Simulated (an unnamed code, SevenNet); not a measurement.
## How well does each level of theory give the lattice parameter a of zinc-blende ZnTe?

Reference value: 6.104 Å (measured, room temperature, no zero-point or thermal correction, our sources range from 6.089 to 6.104; as tabulated in Albrecht et al. (1997), arXiv:cond-mat/9706128).

```tsv
level (code)	value (Å)
SevenNet-l3i5	6.186
LDA (unnamed code)	5.995
PBE (unnamed code)	[?]
rVV10 (unnamed code)	6.194
Hartree–Fock (unnamed code)	6.351
```

Problem. Some entries are withheld; supply them.

Solution. 
- PBE (unnamed code), value (Å): 6.179

Differences against the reference: SevenNet-l3i5 +1.34 %, LDA -1.79 %, PBE +1.23 %, rVV10 +1.47 %, Hartree–Fock +4.05 %.

The reference is not for a static lattice or low temperature, so close values are not ranked against it. Off by more than 1.25 %, or 1.75 % on the side where a correction would as a rule narrow the miss (bounds picked here): Hartree–Fock (+4.05 %), LDA (-1.79 %), rVV10 (+1.47 %), SevenNet-l3i5 (+1.34 %).

The reference isn't brought to a static lattice, while the calculations are for one, so the differences are not the levels' errors alone. A static lattice is as a rule a little smaller than the measured one.  Hartree–Fock: the cell's volume is over a tenth larger than the measured one, mostly the level's own overestimate. Cutoffs and k meshes differ between the levels. The unnamed code's density-functional and Hartree–Fock values are scalar-relativistic unless marked +SOC, with PAW data made under PBE.

Machine-learned potentials (SevenNet-l3i5) are trained on DFT data: a solid inside that data is no test of them.

Differences are worked out from the printed values.
